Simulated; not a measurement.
# Ladder of methods for the band gap of antifluorite Mg₂Sn

Reference value: 0.36 eV (measured, temperature not stated, no zero-point or thermal correction, indirect, Γ–X; as tabulated in Ryu et al. (2019), arXiv:1905.06140).

```
level (code)              value (eV)  difference (eV)
-------------------  ---------------  ---------------
LDA+SOC                0.00            -0.36
PBE+SOC                0.00            -0.36
PBEsol+SOC             0.00            -0.36
HSE06+SOC   0.01 (indirect)            -0.35
```

The near-equal differences don't mean that the levels place the band edges equally well. The zeros stand for bands that overlap by 0.35 eV (LDA+SOC), 0.31 eV (PBE+SOC) and 0.29 eV (PBEsol+SOC), while HSE06+SOC has the band edges about touching; its gap of 0.01 eV, on a 6×6×6 mesh, is too small to be told from none. No gap at all, against the measurement: LDA+SOC, PBE+SOC, PBEsol+SOC. All 4 levels lie below the reference.

Density-functional gaps are differences of (generalised) Kohn–Sham levels of a static lattice; semilocal ones lie below quasiparticle gaps as a rule. Measured gaps hold zero-point and thermal shifts unless a correction is named. A gap of zero in the table means that the bands overlap.  Values are at the measured cell. Cutoffs and k meshes differ between the levels. The program's density-functional and Hartree–Fock values are scalar-relativistic unless marked +SOC, with PAW data made under PBE.

Differences are worked out from the printed values.

The program is an electronic-structure code.
